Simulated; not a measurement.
# The oxygen atom (triplet): density functionals in def2-QZVPP

What do functionals of several rungs give for the oxygen atom (triplet)?

The runs use an electronic-structure code, Gaussian basis; def2-QZVPP, all electrons in the functionals, frozen cores in the correlation of double hybrids and RPA.

The runs, in order: SPW92, PBE, BLYP, revPBE, r2SCAN, B97M-V, PBE0, B3LYP, r2SCANh, r2SCAN0, BHLYP, CAM-B3LYP, wB97X-V, wB97M-V, HSE06, B2PLYP, PBE-QIDH.

## (1) The atom

A free atom, in its lowest state of this spin that the program finds.

1 atom, charge 0, spin multiplicity 3.

No dispersion term is added; B97M-V, wB97X-V, wB97M-V hold VV10 nonlocal correlation. B3LYP takes the VWN-RPA correlation. HSE06 is the plane-wave form.

## (2) SPW92 (unrestricted)

File in.yaml:

```yaml
crystal:
  periodic: [false, false, false]
  atoms:
    - {symbol: O, position_ang: [0.000000, 0.000000, 0.000000]}
basis:
  gaussian: {orbitals: "def2-QZVPP.json"}
magnetization: {spin_polarized: true, initial_magnetization: 2}
hamiltonian: {xc: {name: SPW92}}
```

The run is started by

```
$ dft run in.yaml --threads 1 --pin off --events-out ev --progress --plain --max-ram 2611MiB
```

What it wrote:

```text
Functional definition: SPW92
  name "SPW92"
  cite "Dirac, Proc. Camb. Phil. Soc. 26, 376 (1930) doi:10.1017/S0305004100016108"
  cite "Slater, Phys. Rev. 81, 385 (1951) doi:10.1103/PhysRev.81.385"
  cite "Perdew & Wang, Phys. Rev. B 45, 13244 (1992) doi:10.1103/PhysRevB.45.13244"
  exchange = slater_x
  correlation = pw_c
178 factors; their error is unknown
mean field evaluation 1: about -2027.7407 eV, gradient 9.9e0 eV
mean field evaluation 2: about -2027.7007 eV, gradient 9.9e0 eV
mean field evaluation 4: about -2028.0118 eV, gradient 3.1e-2 eV
mean field evaluation 8: about -2028.0097 eV, gradient 1.9e-4 eV
mean field evaluation 16: about -2028.0097 eV, gradient 1.9e-5 eV
mean field evaluation 32: about -2028.0097 eV, gradient 2.2e-5 eV
mean field -2028.00968237 eV, -74.5279811926 hartree, gradient 2.2e-5 eV, S^2 2.003629; 2 other end points of the search recorded, 0 dependent functions left out
reference -2028.00969844 eV, -74.5279817832 hartree; 5, 3 occupied and 52, 54 virtual orbitals, 178 factors
Total energy: -2028.00969844 eV, -74.5279817832 hartree
```

Wall time 0.61 s (1 thread of Intel Xeon, shared host).

From the report: ⟨S²⟩ of the determinant 2.004 (pure triplet: 2.00).

## (3) PBE (unrestricted)

in.yaml: that of step 2 with these lines changed.

```diff
@@ -7,2 +7,3 @@
 magnetization: {spin_polarized: true, initial_magnetization: 2}
-hamiltonian: {xc: {name: SPW92}}
+hamiltonian: {xc: {name: PBE}}
+output: {orbitals: {seedname: orbitals}}
```

Launched as before.

What it wrote:

```text
Functional definition: PBE
  name "PBE"
  cite "Perdew, Burke & Ernzerhof, Phys. Rev. Lett. 77, 3865 (1996) doi:10.1103/PhysRevLett.77.3865"
  parent pbe
  parameter kappa = 0.804
  parameter beta = 0.06672455060314922
  exchange = pbe_x(kappa = kappa, mu = beta*pi^2/3)
  correlation = pbe_c(beta = beta)
178 factors; their error is unknown
mean field evaluation 1: about -2040.9305 eV, gradient 1.1e1 eV
mean field evaluation 2: about -2040.9134 eV, gradient 1.0e1 eV
mean field evaluation 4: about -2041.2427 eV, gradient 3.7e-2 eV
mean field evaluation 8: about -2041.2408 eV, gradient 6.0e-4 eV
mean field evaluation 16: about -2041.2408 eV, gradient 6.2e-2 eV
mean field evaluation 32: about -2041.2408 eV, gradient 6.2e-2 eV
mean field -2041.24077578 eV, -75.0142149071 hartree, gradient 7.5e-6 eV, S^2 2.003011; 6 other end points of the search recorded, 0 dependent functions left out
reference -2041.24079399 eV, -75.0142155763 hartree; 5, 3 occupied and 52, 54 virtual orbitals, 178 factors
Total energy: -2041.24079399 eV, -75.0142155763 hartree
```

It took 1.2 s on 1 thread of Intel Xeon, shared host.

From the report: ⟨S²⟩ of the determinant 2.003 (pure triplet: 2.00).

## (4) BLYP (unrestricted)

in.yaml: that of step 3 with these lines changed.

```diff
@@ -7,3 +7,2 @@
 magnetization: {spin_polarized: true, initial_magnetization: 2}
-hamiltonian: {xc: {name: PBE}}
-output: {orbitals: {seedname: orbitals}}
+hamiltonian: {xc: {name: BLYP}}
```

Launched as before.

What it wrote:

```text
Functional definition: BLYP
  name "BLYP"
  cite "Becke, Phys. Rev. A 38, 3098 (1988) doi:10.1103/PhysRevA.38.3098"
  cite "Lee, Yang & Parr, Phys. Rev. B 37, 785 (1988) doi:10.1103/PhysRevB.37.785"
  parameter beta = 0.0042
  parameter a = 0.04918
  parameter b = 0.132
  parameter c = 0.2533
  parameter d = 0.349
  exchange = b88_x(beta = beta)
  correlation = lyp_c(a = a, b = b, c = c, d = d)
178 factors; their error is unknown
mean field evaluation 1: about -2042.9637 eV, gradient 1.1e1 eV
mean field evaluation 2: about -2042.8809 eV, gradient 1.1e1 eV
mean field evaluation 4: about -2043.3042 eV, gradient 3.2e-2 eV
mean field evaluation 8: about -2043.3023 eV, gradient 5.9e-4 eV
mean field evaluation 16: about -2043.3023 eV, gradient 6.3e-2 eV
mean field evaluation 32: about -2043.3023 eV, gradient 6.3e-2 eV
mean field -2043.30230531 eV, -75.0899747201 hartree, gradient 6.3e-6 eV, S^2 2.003127; 6 other end points of the search recorded, 0 dependent functions left out
reference -2043.30247693 eV, -75.0899810270 hartree; 5, 3 occupied and 52, 54 virtual orbitals, 178 factors
Total energy: -2043.30247693 eV, -75.0899810270 hartree
```

Run time: 1.1 s. Hardware: 1 thread of Intel Xeon, shared host.

From the report: ⟨S²⟩ of the determinant 2.003 (pure triplet: 2.00).

## (5) revPBE (unrestricted)

in.yaml: that of step 4 with these lines changed.

```diff
@@ -7,2 +7,2 @@
 magnetization: {spin_polarized: true, initial_magnetization: 2}
-hamiltonian: {xc: {name: BLYP}}
+hamiltonian: {xc: {name: revPBE}}
```

Same command.

What it wrote:

```text
Functional definition: revPBE
  name "revPBE"
  cite "Zhang & Yang, Phys. Rev. Lett. 80, 890 (1998) doi:10.1103/PhysRevLett.80.890"
  cite "Perdew, Burke & Ernzerhof, Phys. Rev. Lett. 77, 3865 (1996) doi:10.1103/PhysRevLett.77.3865"
  parameter kappa = 1.245
  parameter beta = 0.06672455060314922
  exchange = pbe_x(kappa = kappa, mu = beta*pi^2/3)
  correlation = pbe_c(beta = beta)
178 factors; their error is unknown
mean field evaluation 1: about -2042.6098 eV, gradient 1.1e1 eV
mean field evaluation 2: about -2042.6075 eV, gradient 9.6e0 eV
mean field evaluation 4: about -2042.9148 eV, gradient 3.9e-2 eV
mean field evaluation 8: about -2042.9129 eV, gradient 6.3e-4 eV
mean field evaluation 16: about -2042.9129 eV, gradient 6.1e-2 eV
mean field -2042.91291818 eV, -75.0756650071 hartree, gradient 5.9e-6 eV, S^2 2.003233; 1 other end points of the search recorded, 0 dependent functions left out
reference -2042.91294082 eV, -75.0756658391 hartree; 5, 3 occupied and 52, 54 virtual orbitals, 178 factors
Total energy: -2042.91294082 eV, -75.0756658391 hartree
```

It took 0.55 s on 1 thread of Intel Xeon, shared host.

From the report: ⟨S²⟩ of the determinant 2.003 (pure triplet: 2.00).

## (6) r2SCAN (unrestricted)

in.yaml: that of step 5 with these lines changed.

```diff
@@ -7,2 +7,2 @@
 magnetization: {spin_polarized: true, initial_magnetization: 2}
-hamiltonian: {xc: {name: revPBE}}
+hamiltonian: {xc: {name: r2SCAN}}
```

The command is unchanged.

What it wrote:

```text
Functional definition: r2SCAN
  name "r2SCAN"
  cite "Furness, Kaplan, Ning, Perdew & Sun, J. Phys. Chem. Lett. 11, 8208 (2020) doi:10.1021/acs.jpclett.0c02405"
  cite "Furness, Kaplan, Ning, Perdew & Sun, J. Phys. Chem. Lett. 11, 9248 (2020) doi:10.1021/acs.jpclett.0c03077"
  parent r2scan
  parameter k0 = 0.174
  parameter k1 = 0.065
  parameter a1 = 4.9479
  exchange = r2scan_x(k0 = k0, k1 = k1, a1 = a1)
  correlation = r2scan_c
178 factors; their error is unknown
mean field evaluation 1: about -2042.2923 eV, gradient 1.1e1 eV
mean field evaluation 2: about -2042.4190 eV, gradient 6.6e0 eV
mean field evaluation 4: about -2042.5534 eV, gradient 5.7e-2 eV
mean field evaluation 8: about -2042.5535 eV, gradient 3.4e-3 eV
mean field -2042.55352210 eV, -75.0624574447 hartree, gradient 6.0e-5 eV, S^2 2.005285; 0 other end points of the search recorded, 0 dependent functions left out
reference -2042.55352766 eV, -75.0624576492 hartree; 5, 3 occupied and 52, 54 virtual orbitals, 178 factors
Total energy: -2042.55352766 eV, -75.0624576492 hartree
```

It took 1 s on 1 thread of Intel Xeon, shared host.

From the report: ⟨S²⟩ of the determinant 2.005 (pure triplet: 2.00).

## (7) B97M-V (unrestricted)

in.yaml: that of step 6 with these lines changed.

```diff
@@ -7,2 +7,2 @@
 magnetization: {spin_polarized: true, initial_magnetization: 2}
-hamiltonian: {xc: {name: r2SCAN}}
+hamiltonian: {xc: {name: B97M-V}}
```

Same command.

What it wrote (excerpt; [...] marks lines left out):

```text
Functional definition: B97M-V
  name "B97M-V"
  cite "Mardirossian & Head-Gordon, J. Chem. Phys. 142, 074111 (2015) doi:10.1063/1.4907719"
  cite "Becke, J. Chem. Phys. 107, 8554 (1997) doi:10.1063/1.475007"
  cite "Vydrov & Van Voorhis, J. Chem. Phys. 133, 244103 (2010) doi:10.1063/1.3521275"
  # Of w^i u^j: cxij and so on, Table III.
[...]
  gx(w, u) = cx00 + cx01*u + cx02*u^2 + (cx10 + cx11*u)*w
  gss(w, u) = css00 + css02*u^2 + css10*w + (css32*w^3 + css42*w^4)*u^2
  gos(w, u) = cos00 + cos01*u + cos03*u^3 + cos10*w + cos32*w^3*u^2
[...]
      + integral(e_c_pw_mod_opposite_spin*gos(b97_w_opposite, b97_u_opposite)) + vv10(b, c)
178 factors; their error is unknown
[...]
mean field -2042.91447649 eV, -75.0757222738 hartree, gradient 6.9e-5 eV, S^2 2.006585; 0 other end points of the search recorded, 0 dependent functions left out
reference -2042.91450230 eV, -75.0757232222 hartree; 5, 3 occupied and 52, 54 virtual orbitals, 178 factors
Total energy: -2042.91450230 eV, -75.0757232222 hartree
```

It took 1.1 s on 1 thread of Intel Xeon, shared host.

From the report: ⟨S²⟩ of the determinant 2.007 (pure triplet: 2.00).

## (8) PBE0 (unrestricted)

in.yaml: that of step 7 with these lines changed.

```diff
@@ -7,2 +7,3 @@
 magnetization: {spin_polarized: true, initial_magnetization: 2}
-hamiltonian: {xc: {name: B97M-V}}
+hamiltonian: {xc: {name: PBE0}}
+output: {orbitals: {seedname: orbitals}}
```

The command is unchanged.

What it wrote:

```text
Functional definition: PBE0
  name "PBE0"
  cite "Adamo & Barone, J. Chem. Phys. 110, 6158 (1999) doi:10.1063/1.478522"
  cite "Perdew, Burke & Ernzerhof, Phys. Rev. Lett. 77, 3865 (1996) doi:10.1103/PhysRevLett.77.3865"
  parent pbe
  parameter a = 0.25
  parameter kappa = 0.804
  parameter beta = 0.06672455060314922
  exchange = (1 - a)*pbe_x(kappa = kappa, mu = beta*pi^2/3) + a*exact_x
  correlation = pbe_c(beta = beta)
178 factors; their error is unknown
mean field evaluation 1: about -2041.2969 eV, gradient 8.2e0 eV
mean field evaluation 2: about -2041.4145 eV, gradient 3.9e0 eV
mean field evaluation 4: about -2041.4617 eV, gradient 6.1e-2 eV
mean field evaluation 8: about -2041.4628 eV, gradient 2.6e-3 eV
mean field -2041.46280654 eV, -75.0223743870 hartree, gradient 1.5e-5 eV, S^2 2.003762; 0 other end points of the search recorded, 0 dependent functions left out
reference -2041.46281983 eV, -75.0223748755 hartree; 5, 3 occupied and 52, 54 virtual orbitals, 178 factors
Total energy: -2041.46281983 eV, -75.0223748755 hartree
```

Wall time 0.37 s (1 thread of Intel Xeon, shared host).

From the report: ⟨S²⟩ of the determinant 2.004 (pure triplet: 2.00).

## (9) B3LYP (unrestricted)

in.yaml: that of step 8 with these lines changed.

```diff
@@ -7,3 +7,2 @@
 magnetization: {spin_polarized: true, initial_magnetization: 2}
-hamiltonian: {xc: {name: PBE0}}
-output: {orbitals: {seedname: orbitals}}
+hamiltonian: {xc: {name: B3LYP}}
```

Same command.

What it wrote:

```text
Functional definition: B3LYP
  name "B3LYP"
  cite "Stephens, Devlin, Chabalowski & Frisch, J. Phys. Chem. 98, 11623 (1994) doi:10.1021/j100096a001"
  cite "Becke, Phys. Rev. A 38, 3098 (1988) doi:10.1103/PhysRevA.38.3098"
  cite "Lee, Yang & Parr, Phys. Rev. B 37, 785 (1988) doi:10.1103/PhysRevB.37.785"
  cite "Vosko, Wilk & Nusair, Can. J. Phys. 58, 1200 (1980) doi:10.1139/p80-159"
  parameter a0 = 0.2
  parameter ax = 0.72
  parameter ac = 0.81
  exchange = (1 - a0 - ax)*slater_x + ax*b88_x + a0*exact_x
  correlation = (1 - ac)*vwn_rpa_c + ac*lyp_c
178 factors; their error is unknown
mean field evaluation 1: about -2043.3957 eV, gradient 8.7e0 eV
mean field evaluation 2: about -2043.4892 eV, gradient 5.5e0 eV
mean field evaluation 4: about -2043.5850 eV, gradient 5.1e-2 eV
mean field evaluation 8: about -2043.5855 eV, gradient 1.7e-3 eV
mean field -2043.58554256 eV, -75.1003834971 hartree, gradient 9.5e-6 eV, S^2 2.003692; 0 other end points of the search recorded, 0 dependent functions left out
reference -2043.58566677 eV, -75.1003880618 hartree; 5, 3 occupied and 52, 54 virtual orbitals, 178 factors
Total energy: -2043.58566677 eV, -75.1003880618 hartree
```

It took 0.67 s on 1 thread of Intel Xeon, shared host.

From the report: ⟨S²⟩ of the determinant 2.004 (pure triplet: 2.00).

## (10) r2SCANh (unrestricted)

in.yaml: that of step 9 with these lines changed.

```diff
@@ -7,2 +7,2 @@
 magnetization: {spin_polarized: true, initial_magnetization: 2}
-hamiltonian: {xc: {name: B3LYP}}
+hamiltonian: {xc: {name: r2SCANh}}
```

Same command.

What it wrote:

```text
Functional definition: r2SCANh
  name "r2SCANh"
  cite "Bursch, Neugebauer, Ehlert & Grimme, J. Chem. Phys. 156, 134105 (2022) doi:10.1063/5.0086040"
  cite "Furness, Kaplan, Ning, Perdew & Sun, J. Phys. Chem. Lett. 11, 8208 (2020) doi:10.1021/acs.jpclett.0c02405"
  cite "Furness, Kaplan, Ning, Perdew & Sun, J. Phys. Chem. Lett. 11, 9248 (2020) doi:10.1021/acs.jpclett.0c03077"
  parent r2scan
  parameter a = 0.1
  parameter k0 = 0.174
  parameter k1 = 0.065
  parameter a1 = 4.9479
  exchange = (1 - a)*r2scan_x(k0 = k0, k1 = k1, a1 = a1) + a*exact_x
  correlation = r2scan_c
178 factors; their error is unknown
mean field evaluation 1: about -2042.3105 eV, gradient 9.7e0 eV
mean field evaluation 2: about -2042.4516 eV, gradient 4.8e0 eV
mean field evaluation 4: about -2042.5227 eV, gradient 6.5e-2 eV
mean field evaluation 8: about -2042.5238 eV, gradient 4.7e-3 eV
mean field -2042.52381369 eV, -75.0613656807 hartree, gradient 6.0e-5 eV, S^2 2.005422; 0 other end points of the search recorded, 0 dependent functions left out
reference -2042.52381878 eV, -75.0613658678 hartree; 5, 3 occupied and 52, 54 virtual orbitals, 178 factors
Total energy: -2042.52381878 eV, -75.0613658678 hartree
```

Run time: 0.83 s. Hardware: 1 thread of Intel Xeon, shared host.

From the report: ⟨S²⟩ of the determinant 2.005 (pure triplet: 2.00).

(Part 1 of 2 ends here.)
